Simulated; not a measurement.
With r²SCAN (plane waves, PAW), BAs in the zinc blende structure (F-43m) relaxes to a = 4.782 Å. B has 4 nearest neighbours from 2.07 Å (tetrahedral); As has 4 nearest neighbours from 2.07 Å (tetrahedral).

The Kohn–Sham gap is 1.37 eV (indirect). The valence maximum lies at Γ and the conduction minimum on the Γ–X line, 79 % of the way from Γ (6 equivalent valleys). The screened hybrid HSE06 puts the gap at 1.83 eV. Gap from r²SCAN with spin–orbit coupling: 1.31 eV. The electron mass is 0.21, 0.21, 1.1 mₑ (principal values).

An equation-of-state fit gives a bulk modulus of 141 GPa. The relaxed-ion elastic constants in GPa are C11 = 290, C12 = 66.8, C44 = 158. The elastic constants imply a Debye temperature near 701 K. Perturbation theory gives ε∞ = 9.31. Letting the ions move raises it to ε0 = 9.37. Born charges are B -0.37, As +0.37 e. The phonon dispersion is stable (no imaginary branch). Without the LO–TO term the highest mode at Γ lies at 698 cm⁻¹. Bader charges are B +0.21, As -0.21 e.

Measured, for comparison: gap (eV) 1.82 [indirect, absorption edge; room temperature; sources disagree; as given in Joon Sang Kang, Man Li, Huan Wu et al., Applied Physics Letters (2019), arXiv:1911.11281] against 1.37 (1.31 with spin–orbit coupling); HSE06 1.83; a (Å) 4.777 [room temperature; as given in M J Lucero, T M Henderson, G E Scuseria, Journal of Physics Condensed Matter (2012), arXiv:1111.4515] against 4.782; B₀ (GPa) 142 [temperature not stated; as given in PMC11618452 (zinc blende boron arsenide), quoting Tian et al.] against 141. The calculation is for a static lattice.

Symmetry was held in the r²SCAN relaxation. Scalar-relativistic: spin–orbit coupling is off unless named, which matters more the heavier the elements.

Potentials: the earlier of the program's two PAW sets. The files were generated under PBE; for other functionals the program regenerates the frozen cores, and for LDA and PBEsol the local potential too.
